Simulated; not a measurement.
**1T (CdI2-type) HfS₂: properties by level of theory**

Reference values: lattice constant a 3.635 Å (measured, temperature not stated, no zero-point or thermal correction; as tabulated in Björkman (2014), arXiv:1406.2436); lattice parameter c 5.83 Å (measured, temperature not stated, zero-point anharmonic expansion removed (computed with revB86b-DF2); no thermal correction; as tabulated in Björkman (2014), arXiv:1406.2436); band gap 1.8 eV (measured, temperature not stated, not corrected to a static lattice, fundamental, indirect, our sources range from 1.80 to 1.96; as tabulated in Rybak et al. (2022), arXiv:2210.12074).

| level (code) | lattice parameter a (Å) | c axis length (Å) | band gap (eV) |
|---|---|---|---|
| LDA | 3.555 | 5.679 | 0.57 |
| revPBE | 3.679 | 8.386 | 1.40 |
| PBE-D3(BJ) | 3.606 | 5.768 | 0.85 |
| PBEsol-D3(BJ) | 3.548 | 5.577 | 0.45 |
| HSE06 | 3.649 | 6.679 | 1.85 |
| HSE06-D3(BJ) | 3.598 | 5.681 | 1.58 |

Differences from the reference values (errors of the level alone only where the reference is corrected to a static lattice):

| level | lattice constant a (%) | lattice parameter c (%) |
|---|---|---|
| LDA | -2.20 | -2.59 |
| revPBE | +1.21 | +44 |
| PBE-D3(BJ) | -0.80 | -1.06 |
| PBEsol-D3(BJ) | -2.39 | -4.34 |
| HSE06 | +0.39 | +14.6 |
| HSE06-D3(BJ) | -1.02 | -2.56 |

Nearest: lattice constant a, not ranked (reference at room or unstated temperature); lattice parameter c, not ranked (reference at room or unstated temperature).

Computed values are for a static lattice. Spin–orbit coupling is included only where a level's name says +SOC; with heavier elements it mostly lowers gaps and can invert bands.  LDA: LDA has no dispersion term either, though it tends to give short spacings of layers, chains or molecules. revPBE: the layers are hardly bound and the energy is nearly flat along c, so its c axis length is only rough. revPBE: the cell comes from a level without a dispersion term, which matters for the spacing of layers, chains or molecules. Values are at the level's own relaxed cell, except the HSE06 gap, which is at the measured cell (atoms relaxed with PBEsol). Cutoffs and k meshes differ between the levels. The program's density-functional and Hartree–Fock values are scalar-relativistic unless marked +SOC, with PAW data made under PBE.

Caveats: LDA has no dispersion term either, though it tends to give short spacings of layers, chains or molecules (LDA); for a layered or molecular solid the relaxed cell lies over 5 % above the published volume, where the minimum can be shallow (revPBE, HSE06); the cell comes from a level without a dispersion term, which matters for the spacing of layers, chains or molecules (revPBE, HSE06). The program's density-functional and Hartree–Fock values are scalar-relativistic unless marked +SOC, with PAW data made under PBE.

Differences are worked out from the printed values.

The computed numbers hold no vibrational or temperature effects.

The program is a first-principles code.
